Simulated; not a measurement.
Zinc-blende CuBr was calculated with LDA (PAW).

Run with plane-wave cutoff 520 eV, 10×10×10 k mesh, Fermi–Dirac smearing 0.01 eV, no spin polarisation, scalar-relativistic PAW data made under PBE.

Results at a series of volumes:

```json
[
 {"V (Å³/atom)": "19.582", "E − E_lowest (meV/atom)": "17.00", "P (GPa)": "4.64"},
 {"V (Å³/atom)": "19.999", "E − E_lowest (meV/atom)": "7.23", "P (GPa)": "2.90"},
 {"V (Å³/atom)": "20.416", "E − E_lowest (meV/atom)": "1.73", "P (GPa)": "1.36"},
 {"V (Å³/atom)": "20.832", "E − E_lowest (meV/atom)": "0.00", "P (GPa)": "0.00"},
 {"V (Å³/atom)": "21.249", "E − E_lowest (meV/atom)": "1.61", "P (GPa)": "-1.21"},
 {"V (Å³/atom)": "21.666", "E − E_lowest (meV/atom)": "6.18", "P (GPa)": "-2.28"},
 {"V (Å³/atom)": "22.082", "E − E_lowest (meV/atom)": "13.37", "P (GPa)": "-3.23"}
]
```

### Question
Estimate the bulk modulus from the pressures at 20.416 and 21.249 Å³/atom, and compare it with a fit to all energies.

### Answer
B = −V dP/dV. Between V = 20.416 and 21.249 Å³/atom, dP/dV = (-1.21 − (1.36))/(21.249 − 20.416) = -3.09 GPa per Å³/atom; at the midpoint 20.832 Å³/atom this gives B ≈ 64.3 GPa. The third-order Birch–Murnaghan fit gives V0 = 20.831 Å³/atom, B0 = 64.2 GPa, B′ = 5.1, which lies within 1 % of that estimate.

Measured, for comparison: bulk modulus 36.6 GPa (temperature not stated, no zero-point or thermal correction; as tabulated in Gopakumar et al. (2017), arXiv:1612.07068); equilibrium volume per atom 22.86 Å³/atom (low temperature, extrapolated to low temperature; as tabulated in arXiv:1206.3780). Computed (rounded) less measured: bulk modulus +75 %, equilibrium volume per atom -8.9 %.

The computed numbers hold no vibrational or temperature effects.
